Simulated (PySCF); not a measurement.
# C5H9N: NMR shifts

Aim: predict the NMR shifts of C5H9N (`[C-]#[N+]C(C)(C)C`).

Computed with PySCF 2.14.0, with density-fitted response routines of our own, on a single molecule in the gas phase. Atoms count from 0, in the outputs and in this text.

### 1 The molecule as given

15 atoms, charge 0, multiplicity 1; geometry from: GFN2-xTB.

Bonds of the start (Å): C0–N1 1.16, N1–C2 1.41, C2–C3 1.53, C2–C4 1.53, C2–C5 1.53, C3–H6 1.09, C3–H7 1.09, C3–H8 1.09, C4–H9 1.09, C4–H10 1.09, C4–H11 1.09, C5–H12 1.09, C5–H13 1.09, C5–H14 1.09.

### 2 Nuclear shieldings: PBE0/pcSseg-1

What the job is given:

```
{"job": {"kind": "nmr", "xc": "PBE0", "basis": "pcSseg-1"}, "charge": 0, "multiplicity": 1}
C      0.762538    -1.283947     2.319665
N      0.440811    -0.742748     1.342470
C      0.050944    -0.086277     0.155670
C     -0.836181     1.102898     0.536398
C      1.316849     0.389603    -0.563632
C     -0.722676    -1.085092    -0.710418
H     -1.153415     1.629707    -0.360031
H     -1.718473     0.760902     1.073430
H     -0.290107     1.794044     1.175158
H      1.049555     0.900614    -1.485254
H      1.876738     1.075797     0.068599
H      1.957081    -0.456672    -0.804479
H     -1.038371    -0.607304    -1.634481
H     -0.096208    -1.940789    -0.953810
H     -1.603498    -1.442744    -0.181196
```

Method: GIAO PBE0/pcSseg-1 NMR shielding, non-relativistic, gas phase.

Predict these results of the whole session: ¹³C shifts against TMS (PBE0/pcSseg-1, means over atoms taken as alike); ¹H shifts against TMS (PBE0/pcSseg-1, means over atoms taken as alike); ¹⁵N shifts against NH3 (PBE0/pcSseg-1).

The runs gave:

```
                                                               quantity                                                  value
¹³C shifts against TMS (PBE0/pcSseg-1, means over atoms taken as alike)                                  178.7, 48.7, 33.6 ppm
 ¹H shifts against TMS (PBE0/pcSseg-1, means over atoms taken as alike)                                               1.49 ppm
                                 ¹⁵N shifts against NH3 (PBE0/pcSseg-1)                                              215.9 ppm
                               measured, and computed on the same scale  C2 δ 54.0, 48.7; C3 δ 30.7, 33.6; H6 δ 1.44, 1.49 ppm
```

**Reading.** At PBE0/pcSseg-1: The widest tensor belongs to N1: span 464 ppm, with a paramagnetic part of -286 ppm. 2 measured ¹³C shifts can be compared: mean absolute error 4.1 ppm, mean signed error -1.2 ppm. The one measured ¹H shift is missed by +0.05 ppm (computed less measured, unscaled). Vibration, temperature and solvent are missing from the calculation, and it holds one conformer, so part of the miss against the measured shifts is not the functional's.

**Sources of the measured values.**

From Pretsch, Buehlmann, Badertscher, Structure Determination of Organic Compounds, 4th ed. (2009), for a solution: ¹³C shift of C2 against TMS 54 ppm; ¹³C shift of C3, C4, C5 against TMS 30.7 ppm; ¹H shift of H6, H7, H8, H9, H10 and 4 more against TMS 1.44 ppm.

The PBE0/pcSseg-1 NMR shielding run behind this (15 atoms in its input) needed 11 s on one thread (processor not recorded).
